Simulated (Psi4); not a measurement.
**A workflow on C2H4S (thiirane)**

Wanted: a geometry optimisation (M06-2X/aug-cc-pVDZ), then vibrational wavenumbers, then a single-point energy (MP2/def2-TZVPP) of C2H4S (thiirane). 

The calculation is run with Psi4 1.11.

**Experimental background.**

From NIST CCCBDB, for the gas: dipole moment 1.85 D.

The results are compared with them further down.

### Step 1. The structure to begin with

C2H4S: 7 atoms, total charge 0, spin state singlet. As SMILES, `C1CS1`. All atoms were displaced at random from a relaxed shape. The run starts from this shape.

Bond lengths: C1–C2 1.409 Å, C1–S3 1.741 Å, C2–S3 1.767 Å, C1–H4 1.119 Å, C1–H5 1.178 Å, C2–H6 0.947 Å, C2–H7 1.156 Å. Some angles: C1–C2–S3 65.4°, C2–C1–S3 67.3°, C1–S3–C2 47.4°, C1–C2–H6 119.8°, C1–C2–H7 112.7°, S3–C2–H6 118.3°, S3–C2–H7 119.2°, C2–C1–H4 131.4°, C2–C1–H5 120.6°, S3–C1–H4 114.3°.

### Step 2. A structure relaxation at M06-2X/aug-cc-pVDZ (density fitting) (run 1)

The input, input.in:

```
memory 1600 MB

molecule {
  0 1
  C     -0.383679     0.098102    -0.494662
  C      0.601976    -0.032663     0.504058
  S     -0.923518    -0.850101     0.862441
  H     -0.503346    -0.406916    -1.485783
  H     -1.049917     1.067981    -0.555819
  H      0.843442     0.718409     1.028546
  H      1.509517    -0.658960     0.155940
  units angstrom
}

set globals {
  basis        aug-cc-pVDZ
  reference    rks
  geom_maxiter 60
}

e, wfn = optimize('m06-2x', return_wfn=True)
print_variables()
```

The run is started by

```
$ psi4 input.in input.out -n 1
```

input.out:

```text
[...]
  Running in c1 symmetry.
[...]
  Nuclear repulsion =  104.168376188305842
[...]
  Multiplicity = 1
[...]
  Nalpha       = 16
  Nbeta        = 16
[...]
    Number of basis functions: 109
[...]
   @DF-RKS iter   1:  -476.45651547172747    1.96567e-01   6.22713e-03 ADIIS/DIIS
[...]
   @DF-RKS iter   7:  -476.73798796456407   -5.00222e-12   4.83719e-09 DIIS
[...]
    Orbital Energies [Eh]
    ---------------------
    Doubly Occupied:
       1A    -89.917556     2A    -10.592111     3A    -10.591665
       4A     -8.260605     5A     -6.179204     6A     -6.176705
       7A     -6.171385     8A     -0.963418     9A     -0.706309
      10A     -0.700257    11A     -0.567942    12A     -0.516007
      13A     -0.450678    14A     -0.381148    15A     -0.368640
      16A     -0.284483
[...]
  @DF-RKS Final Energy:  -476.73798796456407
   => Energetics <=
    Nuclear Repulsion Energy =            101.1148754334528093
    One-Electron Energy =                -855.3242258189339964
    Two-Electron Energy =                 295.5699152973640480
    DFT Exchange-Correlation Energy =     -18.0985528764468953
    Empirical Dispersion Energy =           0.0000000000000000
    VV10 Nonlocal Energy =                  0.0000000000000000
    Total Energy =                       -476.7379879645640699
[...]
 Multipole Moments:
 ------------------------------------------------------------------------------------
     Multipole            Electronic (a.u.)      Nuclear  (a.u.)        Total (a.u.)
 ------------------------------------------------------------------------------------
 L = 1.  Multiply by 2.5417464519 to convert [e a0] to [Debye]
 Dipole X            :         -2.0282255            2.4727420            0.4445165
 Dipole Y            :         -2.0071071            2.4471062            0.4399992
 Dipole Z            :          1.9881024           -2.4240000           -0.4358976
 Magnitude           :                                                    0.7623654
[...]
  -Total Gradient:
     Atom            X                  Y                   Z
    ------   -----------------  -----------------  -----------------
       1       -0.000151731726    -0.000104239991    -0.000003180392
       2       -0.000165137873    -0.000129499353     0.000198459825
       3       -0.000104923503    -0.000110492893     0.000111852396
       4       -0.000112677167    -0.000151149665     0.000155437030
       5       -0.000129381702    -0.000119223603     0.000177695861
       6       -0.000108752875    -0.000122388717     0.000110328877
       7       -0.000106302055    -0.000131997417     0.000109847469
[...]
    Final optimized geometry and variables:
    Molecular point group: c1
    Full point group: C1
    Geometry (in Angstrom), charge = 0, multiplicity = 1:
    C           -0.051112655466     0.584045246239    -0.978669107277
    C            1.061876138103     0.416384788634    -0.012379012525
    S           -0.462923149862    -0.458178519119     0.453876470850
    H            0.008328359212     0.052536664054    -1.925897737191
    H           -0.565175023229     1.542325834950    -1.006612560801
    H            1.317210121439     1.259017088212     0.626471106829
    H            1.890344769297    -0.230650632941    -0.292421165575
  Variable Map:
  ----------------------------------------------------------------------------
  "CURRENT ENERGY"              =>    -476.737987964564
[...]
```

The script printed:

```text
Optimizer: Optimization complete!
```

Run time: 2.4 min. Hardware: 1 thread of Intel Xeon at 2.60GHz (Ice Lake), shared host; peak memory 0.96 GiB.

Steps, from the record of the run:

```csv
step,energy from the first frame kept (eV),largest force (eV/Å)
0,0.0000,8.3548
1,-0.9473,2.3604
2,-1.0544,0.4386
3,-1.0654,0.2315
4,-1.0665,0.0828
5,-1.0666,0.0295
6,-1.0666,0.0149
```

After the run. Bond lengths: C1–C2 1.483 Å, C1–S3 1.819 Å, C2–S3 1.819 Å, C1–H4 1.088 Å, C1–H5 1.088 Å, C2–H6 1.088 Å, C2–H7 1.088 Å. Some angles: C1–C2–S3 65.9°, C2–C1–S3 65.9°, C1–S3–C2 48.1°, C1–C2–H6 118.1°, C1–C2–H7 118.1°, S3–C2–H6 114.8°, S3–C2–H7 114.7°, C2–C1–H4 118.1°, C2–C1–H5 118.1°, S3–C1–H4 114.7°.

### Step 3. Vibrational wavenumbers at M06-2X/aug-cc-pVDZ (density fitting) (run 2)

The input, c2h4s.in:

```
memory 1600 MB

molecule molecule1 {
  0 1
  C
  C 1 1.483431
  S 2 1.81859 1 65.93861
  H 1 1.087785 2 118.0991 3 -106.30414
  H 1 1.087816 4 115.71444 2 148.16409
  H 2 1.087821 1 118.10592 4 147.35067
  H 2 1.08786 6 115.66728 1 148.10156
}

set globals {
  t                          600.0
  rotational_symmetry_number 2
}

result, w = frequencies("m06-2x/aug-cc-pVDZ", return_wfn=True)
```

The run is started by

```
$ psi4 -n 1 c2h4s.in c2h4s.out
```

c2h4s.out (excerpt; [...] marks lines left out):

```text
[...]
  Running in c1 symmetry.
[...]
  Nuclear repulsion =  101.114865840369291
[...]
  Multiplicity = 1
[...]
  Nalpha       = 16
  Nbeta        = 16
[...]
    Number of basis functions: 109
[...]
   @DF-RKS iter   1:  -476.53347881709863   -5.90504e-02   5.67878e-03 ADIIS/DIIS
[...]
   @DF-RKS iter  11:  -476.73798664932201   -4.77485e-12   3.91023e-09 DIIS
[...]
  @DF-RKS Final Energy:  -476.73798664932201
   => Energetics <=
    Nuclear Repulsion Energy =            101.1148626767644316
    One-Electron Energy =                -855.3241976432350384
    Two-Electron Energy =                 295.5699008808695112
    DFT Exchange-Correlation Energy =     -18.0985525637209150
    Empirical Dispersion Energy =           0.0000000000000000
    VV10 Nonlocal Energy =                  0.0000000000000000
    Total Energy =                       -476.7379866493220106
[...]
 Multipole Moments:
 ------------------------------------------------------------------------------------
     Multipole            Electronic (a.u.)      Nuclear  (a.u.)        Total (a.u.)
 ------------------------------------------------------------------------------------
[...]
  -Total Gradient:
     Atom            X                  Y                   Z
    ------   -----------------  -----------------  -----------------
       1        0.000207770270    -0.000146735846    -0.000103321735
       2        0.000754534516    -0.000283995222     0.000018757012
       3       -0.000001401552    -0.000189187750     0.000006653916
       4        0.000007458790    -0.000254980186     0.000018078287
       5       -0.000034792510    -0.000232563822     0.000047847902
       6       -0.000473669332    -0.000071013914     0.000382730417
       7       -0.000466154090    -0.000327541041    -0.000371276780
[...]
  ==> Harmonic Vibrational Analysis <==
[...]
  Freq [cm^-1]                 669.5743            724.5876            809.8316
[...]
  IR activ [km/mol]            23.8147              0.6103              0.6835
[...]
  Freq [cm^-1]                 901.9077            961.9825           1036.3998
[...]
  IR activ [km/mol]             0.0000              2.4636              1.3818
[...]
  Freq [cm^-1]                1059.0834           1163.3897           1174.3240
[...]
  Freq [cm^-1]                1451.9304           1484.2451           3169.0699
[...]
  Freq [cm^-1]                3171.2229           3262.8283           3274.3093
[...]
```

It took 15 min on 1 thread of Intel Xeon at 2.60GHz (Ice Lake), shared host; peak memory 0.98 GiB.

### Step 4. The energy at MP2/def2-TZVPP (density fitting, density fitting for correlation) (run 3)

The input, input.in:

```
memory 1600 mb

molecule {
  0 1
  C     -0.91861288     0.29530372    -1.00466345
  C      1.18462962    -0.02152776     0.82136001
  S     -1.69682288    -1.67421420     1.70245616
  H     -0.80628567    -0.70910083    -2.79466683
  H     -1.89005116     2.10619236    -1.05746806
  H      1.66714095     1.57081594     2.02861155
  H      2.75020914    -1.24424859     0.29215733
  units au
  symmetry c1
}

set num_frozen_docc 7

energy("mp2/def2-TZVPP")
```

The run is started by

```
$ psi4 input.in input.out -n 1
```

input.out:

```text
[...]
  Running in c1 symmetry.
[...]
  Nuclear repulsion =  101.114865048097741
[...]
  Multiplicity = 1
[...]
  Nalpha       = 16
  Nbeta        = 16
[...]
    Number of basis functions: 160
[...]
   @DF-RHF iter   1:  -475.54868133967938   -2.67329e-01   2.04383e-03 ADIIS/DIIS
[...]
   @DF-RHF iter  11:  -475.60683904727625   -1.11413e-11   2.72466e-09 DIIS
[...]
    Orbital Energies [Eh]
    ---------------------
    Doubly Occupied:
       1A    -91.939181     2A    -11.275923     3A    -11.275160
       4A     -8.943514     5A     -6.624694     6A     -6.623623
       7A     -6.622550     8A     -1.139056     9A     -0.842862
      10A     -0.829887    11A     -0.669862    12A     -0.608254
      13A     -0.542832    14A     -0.440583    15A     -0.425268
      16A     -0.345210
[...]
  @DF-RHF Final Energy:  -475.60683904727625
   => Energetics <=
    Nuclear Repulsion Energy =            101.1148650480977409
    One-Electron Energy =                -855.1464889237258831
    Two-Electron Energy =                 278.4247848283519033
    Total Energy =                       -475.6068390472762530
[...]
 Multipole Moments:
 ------------------------------------------------------------------------------------
     Multipole            Electronic (a.u.)      Nuclear  (a.u.)        Total (a.u.)
 ------------------------------------------------------------------------------------
 L = 1.  Multiply by 2.5417464519 to convert [e a0] to [Debye]
 Dipole X            :         -1.9758349            2.4727420            0.4969071
 Dipole Y            :         -1.9552207            2.4471073            0.4918866
 Dipole Z            :          1.9366837           -2.4240008           -0.4873171
 Magnitude           :                                                    0.8522600
[...]
```

Run time: 3.3 s. Hardware: 1 thread of Intel Xeon at 2.60GHz (Ice Lake), shared host; peak memory 0.28 GiB.

### Step 5. Outcome

```
                                                                         quantity             value
                               run 1, M06-2X/aug-cc-pVDZ: total energy at the end     -476.73799 Eh
                                         run 1, M06-2X/aug-cc-pVDZ: dipole moment            1.94 D
                                           run 1, M06-2X/aug-cc-pVDZ: HOMO energy          -7.74 eV
                                           run 1, M06-2X/aug-cc-pVDZ: LUMO energy          -0.04 eV
                                         run 1, M06-2X/aug-cc-pVDZ: HOMO–LUMO gap           7.70 eV
                            run 2, M06-2X/aug-cc-pVDZ: lowest harmonic wavenumber          670 cm⁻¹
                           run 2, M06-2X/aug-cc-pVDZ: highest harmonic wavenumber         3274 cm⁻¹
                                     run 2, M06-2X/aug-cc-pVDZ: zero-point energy      145.4 kJ/mol
run 2, M06-2X/aug-cc-pVDZ: ideal-gas entropy at 600 K (symmetry number 2 as used)  72.6 cal/(mol K)
                                              run 3, MP2/def2-TZVPP: total energy     -476.12218 Eh
                       run 3, MP2/def2-TZVPP: HOMO energy (Hartree–Fock orbitals)          -9.39 eV
                       run 3, MP2/def2-TZVPP: LUMO energy (Hartree–Fock orbitals)           3.81 eV
                     run 3, MP2/def2-TZVPP: HOMO–LUMO gap (Hartree–Fock orbitals)          13.21 eV
               run 3, MP2/def2-TZVPP: correlation energy (7 core orbitals frozen)        -515.3 mEh
```

What this shows: The optimisation (run 1, M06-2X/aug-cc-pVDZ) took 7 steps and changed the energy by -1.067 eV. All 15 modes (run 2, M06-2X/aug-cc-pVDZ) are real, so the shape is a minimum at this level. At M06-2X/aug-cc-pVDZ: The measured dipole moment is 1.85 D (NIST CCCBDB); the computed value is 0.09 D (5 %) too high.
